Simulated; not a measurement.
**How well does each level of theory give the work function of the (211) face of fcc Cu?**

Reference value: 4.53 eV (measured, temperature not stated; as tabulated in Tran et al. (2019), arXiv:1902.07811).

```tsv
level (code)	value (eV)	difference (eV)
LDA	4.91	+0.38
PBE	4.51	-0.020
r²SCAN	4.54	+0.010
```

Once the reference is moved by up to 0.10 eV (a margin picked here for doubts on the reference and the settings, and for temperature and zero-point motion) and values within 0.033 eV count as equal, the nearest can be r²SCAN (+0.010 eV) or PBE (-0.020 eV). Farthest off among them: LDA (+0.38 eV). Within 0.2 eV: PBE, r²SCAN.

Computed faces are unreconstructed. Each level is taken at its own relaxed cell. The program's density-functional and Hartree–Fock values are scalar-relativistic unless marked +SOC, with PAW data made under PBE.

Differences are worked out from the printed values.

The program is a first-principles code.
